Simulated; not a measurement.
SiC (wurtzite, P6_3mc) is relaxed with LDA in a plane-wave PAW code. What lattice parameters of the conventional cell result?

a = 3.056 Å, c = 5.016 Å.

Give the free coordinates with the occupied sites.

In one choice of origin and axes:

```tsv
atom	site	symmetry	x	y	z
Si	2b	3m.	0.6667	0.3333	0.0005
C	2b	3m.	0.3333	0.6667	0.1247
```

Is it a metal or does it have a gap at this level?

A gap of 2.13 eV, indirect.

Measured, for comparison: gap (eV) 3.33 [temperature not stated; as given in Daiki Deguchi, Kazunori Sato, Hiori Kino et al., Japanese Journal of Applied Physics (2016), arXiv:1512.06930] against 2.13; a (Å) 3.076 [room temperature; as given in Beate Paulus, Fa-Jian Shi, Hermann Stoll, Journal of Physics Condensed Matter (1997), arXiv:cond-mat/9701136] against 3.056; c (Å) 5.048 [room temperature; as given in Beate Paulus, Fa-Jian Shi, Hermann Stoll, Journal of Physics Condensed Matter (1997), arXiv:cond-mat/9701136] against 5.016. The calculation is for a static lattice.

The LDA relaxation kept the symmetry of its start; phonons on a q-mesh show no instability.

Potentials: the later of the program's two PAW sets.
